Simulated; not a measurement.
In DFT-PBE with PAW potentials, NbAu2 in the hexagonal phase (P6/mmm; Au on 2d, Nb on 1a) relaxes to a = 4.691 Å, c = 2.762 Å. Against the elements it lies at -15 kJ/mol of atoms, with no fitted shifts.

Electronic character: metallic (no gap).

The bulk modulus is 179 GPa.

Measured, for comparison: ΔH_f (eV/atom) -0.14 [room temperature; 298 K; as given in Amanda Wang, Ryan Kingsbury, Matthew McDermott et al., Scientific Reports (2021), doi:10.1038/s41598-021-94550-5] against -0.16. The calculation is for a static lattice.

The workflow started from an entry of the Crystallography Open Database (COD). Its standing as an ambient phase is unchecked. The cell was relaxed with PBE under the symmetry of its start; its stability against distortions is not shown here. No spin polarisation was allowed. Axis ratios of metals converge slowly with the k-mesh, so a and c are less sure than the volume. The references are the lowest solids computed at this level, not always the standard phases. Scalar-relativistic: spin–orbit coupling is off unless named, which matters more the heavier the elements.

Potentials: the later of the program's two PAW sets.
